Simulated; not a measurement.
According to the unnamed program at the LDA level (PAW), TiBr2 in the CdI2 type structure (P-3m1) relaxes to a = 3.378 Å, c = 6.538 Å. Br has 3 nearest neighbours from 2.57 Å (trigonal pyramidal); Ti has 6 nearest neighbours from 2.57 Å (octahedral). Against the elements it lies at -1.13 eV/atom, with no fitted shifts.

Electronic character: metallic (no gap).

The bulk modulus is 25.4 GPa. The relaxed-ion elastic constants in GPa are C11 = 94.7, C12 = 22.7, C13 = 14.0, C14 = -2.5, C33 = 31.0, C44 = 4.7. The elastic constants imply a Debye temperature near 198 K. The highest mode at Γ lies at 315 cm⁻¹.

Measured, for comparison: ΔH_f (eV/atom) -1.40 [room temperature; 298 K; as given in Amanda Wang, Ryan Kingsbury, Matthew McDermott et al., Scientific Reports (2021), doi:10.1038/s41598-021-94550-5] against -1.13. The calculation is for a static lattice.

The workflow started from an entry of the Crystallography Open Database (COD). Whether it is the stable phase at ambient conditions was not checked. Symmetry was held in the LDA relaxation; of distortions, only those at the zone centre were tested. The run is not spin-polarised. The volume lies over 15 % below that of the usual cell of this phase: another minimum, or an error of the functional. A crystal of weakly bound layers computed without a dispersion correction: the cell and the soft elastic constants depend strongly on that. As this level gives no gap, shear constants depend on the k-mesh and smearing (Fermi–Dirac, 0.1 eV here). As this level gives no gap, phonon frequencies hold no LO–TO term and depend on the k-mesh and smearing (Fermi–Dirac, 0.1 eV here). The references are the lowest solids computed at this level, not always the standard phases. Scalar-relativistic: spin–orbit coupling is off unless named, which matters more the heavier the elements.

Potentials: the later of the program's two PAW sets.
